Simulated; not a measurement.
# MgNaH (singlet): correlated methods under varied settings at distance Mg2–H3 = 1.925 Å

What do other methods and options give for MgNaH (singlet) at this geometry, and how long do they take?

The runs use an electronic-structure code, Gaussian basis; the settings change from run to run.

42 further runs of the same task are left out: 22 for a known fault of the program, 13 that didn't finish, 7 set aside as unsound or not needed.

## 1. The system

The geometry derives from a PBE0/def2-TZVP stationary point (not a proven minimum). One bond is set to the value named and the two fragments are kept rigid.

3 atoms, charge 0, spin multiplicity 1.

Atoms are counted from 1 here; the program's logs count them from 0.

Bond lengths: Na1–Mg2 3.016 Å, Mg2–H3 1.925 Å. Angles: Na1–Mg2–H3 180.0°.

## 2. FCI/6-31G*

in.yaml reads:

```yaml
crystal:
  periodic: [false, false, false]
  atoms:
    - {symbol: Na, position_ang: [0.000000, 0.000000, -2.652400]}
    - {symbol: Mg, position_ang: [0.000000, 0.000000, 0.363700]}
    - {symbol: H, position_ang: [0.000000, 0.000000, 2.288700]}
basis:
  gaussian: {orbitals: "6-31G*"}
correlation: {method: fci, electrons: outside_noble_gas}
accuracy: high
output: {forces: true}
```

Started as:

```console
> dft run in.yaml --threads 1 --pin off --events-out ev --progress --plain --max-ram 2393MiB
```

Standard output:

```text
Functional definition: HF
  name "HF"
  cite "Fock, Z. Phys. 61, 126 (1930) doi:10.1007/BF01340294"
  parent pbe
  exchange = exact_x
  correlation = 0
661 factors; integrals over basis functions are off by at most 3.1e-9 eV
mean field evaluation 1: about -9849.6004 eV, gradient 7.7e0 eV
mean field evaluation 2: about -9849.6208 eV, gradient 7.8e0 eV
mean field evaluation 4: about -9850.2644 eV, gradient 5.6e-1 eV
mean field evaluation 8: about -9850.2687 eV, gradient 2.3e-4 eV
mean field -9850.26868360 eV, -361.9906973704 hartree, gradient 2.4e-8 eV, S^2 0.000000; 0 other end points of the search recorded, 0 dependent functions left out
10 core orbitals not correlated: weight in the atoms' cores, before any rotation towards them, 1.000 or more for the frozen orbitals, at most 0.000 for the correlated occupied ones
reference -9850.26868360 eV, -361.9906973704 hartree; 2, 2 occupied and 28, 28 virtual orbitals, 661 factors
state -9851.79596112 eV, -362.0468237840 hartree
the calculation of the forces begins
Total energy: -9851.79596112 eV, -362.0468237840 hartree
Atom 0 at     0.000000     0.000000    -2.652400 Å, force     0.000000    -0.000000    -0.026922 eV/Å
Atom 1 at     0.000000     0.000000     0.363700 Å, force    -0.000000     0.000000     0.857021 eV/Å
Atom 2 at     0.000000     0.000000     2.288700 Å, force     0.000000    -0.000000    -0.830099 eV/Å
Dipole moment:     0.000000    -0.000000    -1.407537 e Å
```

Run time: 1.8 s. Hardware: 1 thread of Arm Neoverse V1, shared host.

From the report: 50,753 determinants, symmetry A1.

## 3. CCSDT(Q) on UHF/def2-SVP

in.yaml: that of step 2 with these lines changed.

```diff
@@ -7,5 +7,4 @@
 basis:
-  gaussian: {orbitals: "6-31G*"}
-correlation: {method: fci, electrons: outside_noble_gas}
-accuracy: high
-output: {forces: true}
+  gaussian: {orbitals: def2-SVP}
+magnetization: {spin_polarized: true, initial_magnetization: 0}
+correlation: {method: ccsdt_q, electrons: outside_noble_gas}
```

Launched as before.

Standard output:

```text
Functional definition: HF
  name "HF"
  cite "Fock, Z. Phys. 61, 126 (1930) doi:10.1007/BF01340294"
  parent pbe
  exchange = exact_x
  correlation = 0
550 factors; integrals over basis functions are off by at most 1.6e-7 eV
mean field evaluation 1: about -9846.6345 eV, gradient 5.4e0 eV
mean field evaluation 2: about -9846.6850 eV, gradient 5.5e0 eV
mean field evaluation 4: about -9847.3369 eV, gradient 3.8e-1 eV
mean field evaluation 8: about -9847.3396 eV, gradient 1.4e-5 eV
mean field evaluation 16: about -9847.3396 eV, gradient 6.0e-2 eV
mean field evaluation 32: about -9847.3387 eV, gradient 3.6e-2 eV
mean field evaluation 64: about -9845.3367 eV, gradient 1.5e0 eV
mean field evaluation 96: about -9845.1418 eV, gradient 7.5e-3 eV
mean field evaluation 128: about -9845.1403 eV, gradient 5.2e-2 eV
mean field evaluation 160: about -9845.1418 eV, gradient 8.7e-4 eV
mean field -9847.33960952 eV, -361.8830558832 hartree, gradient 5.6e-6 eV, S^2 0.000000; 8 other end points of the search recorded, 0 dependent functions left out
determinant -9847.33960952 eV, -361.8830558832 hartree, with singles and doubles -9849.01462860 eV, -361.9446116991 hartree
determinant -9845.43438469 eV, -361.8130401622 hartree, with singles and doubles -9846.83272810 eV, -361.8644283347 hartree
determinant -9845.14184561 eV, -361.8022895495 hartree, with singles and doubles -9846.86873315 eV, -361.8657514959 hartree
10 core orbitals not correlated: weight in the atoms' cores, before any rotation towards them, 1.000 or more for the frozen orbitals, at most 0.000 for the correlated occupied ones
reference -9847.33960952 eV, -361.8830558832 hartree; 2, 2 occupied and 26, 26 virtual orbitals, 550 factors
second order -1.16258350 eV of doubles, -0.00000000 eV of singles
cycle   1  -1.47161957 eV  change   -3.1e-1 eV  update   7.2e-2
cycle   2  -1.67534666 eV  change   -2.0e-1 eV  update   3.5e-2
cycle   3  -1.68488546 eV  change   -9.5e-3 eV  update   1.0e-2
cycle   4  -1.68824869 eV  change   -3.4e-3 eV  update   5.4e-3
cycle   5  -1.69003187 eV  change   -1.8e-3 eV  update   2.4e-3
cycle   6  -1.69016538 eV  change   -1.3e-4 eV  update   1.2e-3
cycle   7  -1.69004355 eV  change    1.2e-4 eV  update   5.0e-4
cycle   8  -1.69019771 eV  change   -1.5e-4 eV  update   2.3e-4
cycle   9  -1.69027574 eV  change   -7.8e-5 eV  update   9.6e-5
cycle  10  -1.69023499 eV  change    4.1e-5 eV  update   4.3e-5
cycle  11  -1.69023370 eV  change    1.3e-6 eV  update   2.1e-5
cycle  12  -1.69023430 eV  change   -6.0e-7 eV  update   6.9e-6
cycle  13  -1.69023754 eV  change   -3.2e-6 eV  update   3.2e-6
cycle  14  -1.69023989 eV  change   -2.3e-6 eV  update   1.3e-6
cycle  15  -1.69023993 eV  change   -4.6e-8 eV  update   4.7e-7
perturbative correction -0.00083950 eV, -0.0000308512 hartree
Total energy: -9849.03068895 eV, -361.9452019062 hartree
```

Run time: 2.5 s. Hardware: 1 thread of Arm Neoverse V1, shared host.

From the report: ⟨S²⟩ of the determinant 0.000 (pure singlet: 0.00); correlation -1.6911 eV; T1 0.016; largest double amplitude 0.11.

## 4. MRCISD+Q(relaxed)(4,4)/def2-SVP

in.yaml reads:

```yaml
crystal:
  periodic: [false, false, false]
  atoms:
    - {symbol: Na, position_ang: [0.000000, 0.000000, -2.652400]}
    - {symbol: Mg, position_ang: [0.000000, 0.000000, 0.363700]}
    - {symbol: H, position_ang: [0.000000, 0.000000, 2.288700]}
basis:
  gaussian: {orbitals: def2-SVP, point_charges: [{charge: -1.00, position_ang: [2.725, 0.339, 0.985]}]}
correlation: {method: fic_mrcisd_q_relaxed, electrons: outside_noble_gas, active_space: {window: {electrons: 4, orbitals: 4}}}
```

The command is unchanged.

Standard output:

```text
Functional definition: HF
  name "HF"
  cite "Fock, Z. Phys. 61, 126 (1930) doi:10.1007/BF01340294"
  parent pbe
  exchange = exact_x
  correlation = 0
330 factors; integrals over basis functions are off by at most 6.9e-4 eV
mean field evaluation 1: about -9847.5551 eV, gradient 6.7e0 eV
mean field evaluation 2: about -9847.5643 eV, gradient 6.8e0 eV
mean field evaluation 4: about -9848.0984 eV, gradient 4.6e-1 eV
mean field evaluation 8: about -9848.1019 eV, gradient 2.6e-4 eV
mean field -9848.10189553 eV, -361.9110693775 hartree, gradient 1.6e-6 eV, S^2 0.000000; 0 other end points of the search recorded, 0 dependent functions left out; unrestricted orbitals would lower it
reference -9848.10189553 eV, -361.9110693775 hartree; 12, 12 occupied and 26, 26 virtual orbitals, 330 factors
state -9849.03723172 eV, -361.9454423485 hartree
contracted CI cycle   1: correlation 0.00000000 eV, 0.0000000000 hartree, residual 5.00e0 eV
contracted CI cycle   2: correlation -0.67218406 eV, -0.0247023086 hartree, residual 1.41e0 eV
contracted CI cycle   3: correlation -0.73430543 eV, -0.0269852270 hartree, residual 8.65e-1 eV
contracted CI cycle   4: correlation -0.76267728 eV, -0.0280278729 hartree, residual 4.17e-1 eV
contracted CI cycle   5: correlation -0.76957261 eV, -0.0282812718 hartree, residual 2.55e-1 eV
contracted CI cycle   6: correlation -0.77166523 eV, -0.0283581742 hartree, residual 1.22e-1 eV
contracted CI cycle   7: correlation -0.77212741 eV, -0.0283751588 hartree, residual 5.69e-2 eV
contracted CI cycle   8: correlation -0.77222866 eV, -0.0283788799 hartree, residual 3.02e-2 eV
contracted CI cycle   9: correlation -0.77225796 eV, -0.0283799567 hartree, residual 1.47e-2 eV
contracted CI cycle  10: correlation -0.77226465 eV, -0.0283802025 hartree, residual 7.14e-3 eV
contracted CI cycle  11: correlation -0.77226633 eV, -0.0283802642 hartree, residual 3.11e-3 eV
contracted CI cycle  12: correlation -0.77226669 eV, -0.0283802773 hartree, residual 1.56e-3 eV
contracted CI cycle  13: correlation -0.77226677 eV, -0.0283802802 hartree, residual 7.11e-4 eV
state -9849.03723172 eV, -361.9454423485 hartree; corrected -9849.84996367 eV, -361.9753096966 hartree
state -9848.70301912 eV, -361.9331602621 hartree
contracted CI cycle   1: correlation 0.00000000 eV, 0.0000000000 hartree, residual 6.50e0 eV
contracted CI cycle   2: correlation -0.99013644 eV, -0.0363868430 hartree, residual 1.77e0 eV
contracted CI cycle   3: correlation -1.07213829 eV, -0.0394003553 hartree, residual 8.15e-1 eV
contracted CI cycle   4: correlation -1.09274474 eV, -0.0401576285 hartree, residual 3.62e-1 eV
contracted CI cycle   5: correlation -1.09848106 eV, -0.0403684343 hartree, residual 1.81e-1 eV
contracted CI cycle   6: correlation -1.09960675 eV, -0.0404098028 hartree, residual 7.00e-2 eV
contracted CI cycle   7: correlation -1.09984347 eV, -0.0404185020 hartree, residual 3.85e-2 eV
contracted CI cycle   8: correlation -1.09990688 eV, -0.0404208321 hartree, residual 1.87e-2 eV
contracted CI cycle   9: correlation -1.09992288 eV, -0.0404214204 hartree, residual 8.58e-3 eV
contracted CI cycle  10: correlation -1.09992585 eV, -0.0404215293 hartree, residual 4.02e-3 eV
contracted CI cycle  11: correlation -1.09992649 eV, -0.0404215528 hartree, residual 1.91e-3 eV
contracted CI cycle  12: correlation -1.09992663 eV, -0.0404215582 hartree, residual 9.15e-4 eV
state -9848.70301912 eV, -361.9331602621 hartree; corrected -9849.86168778 eV, -361.9757405498 hartree
state -9848.70301912 eV, -361.9331602621 hartree; corrected -9849.86168778 eV, -361.9757405498 hartree
the orbitals are reached from a further start. From the first start the search ends at -9849.03721640 eV, -361.9454417853 hartree
WARN: the results are in doubt because another end's mean lies 0.334 eV lower, and its corrected mean 0.012 eV higher
Total energy: -9849.86168778 eV, -361.9757405498 hartree
In doubt: another end's mean lies 0.334 eV lower, and its corrected mean 0.012 eV higher
```

Wall time 1.1 s (1 thread of Arm Neoverse V1, shared host).

From the report: 36 determinants; active occupations 2.00, 1.83, 0.12, 0.05. The program marks this result as in doubt; its last lines say why.

## 5. CCSDT(Q)/B on RHF/STO-3G

in.yaml reads:

```yaml
crystal:
  periodic: [false, false, false]
  atoms:
    - {symbol: Na, position_ang: [0.000000, 0.000000, -2.652400]}
    - {symbol: Mg, position_ang: [0.000000, 0.000000, 0.363700]}
    - {symbol: H, position_ang: [0.000000, 0.000000, 2.288700]}
basis:
  gaussian: {orbitals: STO-3G}
magnetization: {spin_polarized: false}
correlation: {method: ccsdt_q_b, electrons: outside_noble_gas}
scf: {omitted_lower_state_checks: [cluster_reference]}
```

The command is unchanged.

Standard output:

```text
Functional definition: HF
  name "HF"
  cite "Fock, Z. Phys. 61, 126 (1930) doi:10.1007/BF01340294"
  parent pbe
  exchange = exact_x
  correlation = 0
these checks for a lower state are left out or cut short: cluster_reference
292 factors; integrals over basis functions are off by at most 3.8e-8 eV
mean field evaluation 1: about -9719.0737 eV, gradient 1.8e1 eV
mean field evaluation 2: about -9719.1006 eV, gradient 1.8e1 eV
mean field evaluation 4: about -9721.9621 eV, gradient 1.8e0 eV
mean field evaluation 8: about -9721.9865 eV, gradient 4.5e-4 eV
mean field -9721.98653455 eV, -357.2764153455 hartree, gradient 5.6e-6 eV, S^2 0.000000; 0 other end points of the search recorded, 0 dependent functions left out; unrestricted orbitals would lower it
10 core orbitals not correlated: weight in the atoms' cores, before any rotation towards them, 1.000 or more for the frozen orbitals, at most 0.000 for the correlated occupied ones
reference -9721.98653455 eV, -357.2764153455 hartree; 2, 2 occupied and 7, 7 virtual orbitals, 292 factors
second order -0.79660599 eV of doubles, -0.00000000 eV of singles
cycle   1  -0.99941527 eV  change   -2.0e-1 eV  update   7.1e-2
cycle   2  -1.16111746 eV  change   -1.6e-1 eV  update   3.9e-2
cycle   3  -1.21353808 eV  change   -5.2e-2 eV  update   2.2e-2
cycle   4  -1.22374133 eV  change   -1.0e-2 eV  update   9.2e-3
cycle   5  -1.22439110 eV  change   -6.5e-4 eV  update   3.7e-3
cycle   6  -1.22497320 eV  change   -5.8e-4 eV  update   1.3e-3
cycle   7  -1.22490106 eV  change    7.2e-5 eV  update   5.8e-4
cycle   8  -1.22484090 eV  change    6.0e-5 eV  update   2.1e-4
cycle   9  -1.22501314 eV  change   -1.7e-4 eV  update   7.7e-5
cycle  10  -1.22502953 eV  change   -1.6e-5 eV  update   3.1e-5
cycle  11  -1.22503073 eV  change   -1.2e-6 eV  update   1.0e-5
cycle  12  -1.22503276 eV  change   -2.0e-6 eV  update   3.5e-6
cycle  13  -1.22503235 eV  change    4.1e-7 eV  update   1.5e-6
cycle  14  -1.22503275 eV  change   -4.0e-7 eV  update   5.3e-7
cycle  15  -1.22503303 eV  change   -2.9e-7 eV  update   1.9e-7
perturbative correction -0.00206167 eV, -0.0000757650 hartree
Total energy: -9723.21362925 eV, -357.3215102441 hartree
Checks for a lower state left out: cluster_reference
```

Wall time 0.27 s (1 thread of Arm Neoverse V1, shared host).

From the report: correlation -1.2271 eV; T1 0.047; largest double amplitude 0.18.

(Continued in part 2 of 2.)
